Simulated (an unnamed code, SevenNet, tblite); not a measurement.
**1T (CdI2-type) HfS2, c axis length**

Reference value: 5.83 Å (measured, temperature not stated, zero-point anharmonic expansion removed (computed with revB86b-DF2); no thermal correction; as tabulated in Björkman (2014), arXiv:1406.2436).

```json
[
 {"level (code)": "GFN1-xTB (tblite)", "value (Å)": "5.312", "difference (%)": "-8.89"},
 {"level (code)": "SevenNet-0", "value (Å)": "6.494", "difference (%)": "+11.4"},
 {"level (code)": "PBE (unnamed code)", "value (Å)": "6.822", "difference (%)": "+17.0"},
 {"level (code)": "PBE-D3(BJ) (unnamed code)", "value (Å)": "5.769", "difference (%)": "-1.05"},
 {"level (code)": "PBE0-D4 (unnamed code)", "value (Å)": "5.854", "difference (%)": "+0.41"}
]
```

Leaving aside GFN1-xTB (doubt noted below): The reference's temperature isn't stated, so close values are not ranked against it. Off by more than 1.75 %, or 2.45 % on the side where a correction would as a rule narrow the miss (bounds picked here): PBE (+17.0 %), SevenNet-0 (+11.4 %).

The reference has its zero-point expansion removed but keeps any thermal expansion, while the calculations are for a static lattice, so the differences are not the levels' errors alone.  Density-functional levels without +SOC have no spin–orbit coupling. GFN1-xTB: the cell has another shape than the first-principles one, perhaps another minimum in the same group. GFN1-xTB: the method was fitted mainly to molecules. GFN1-xTB: the run uses a supercell at the zone centre in place of a k mesh. PBE: for a layered or molecular solid the relaxed cell lies over 5 % above the published volume, where the minimum can be shallow. PBE: the cell comes from a level without a dispersion term, which matters for the spacing of layers, chains or molecules. Cutoffs and k meshes differ between the levels. The unnamed code's density-functional and Hartree–Fock values are scalar-relativistic unless marked +SOC, with PAW data made under PBE.

Machine-learned potentials (SevenNet-0) are trained on DFT data: a solid inside that data is no test of them.

Differences are worked out from the printed values.

The unnamed code is a program for electronic structure.
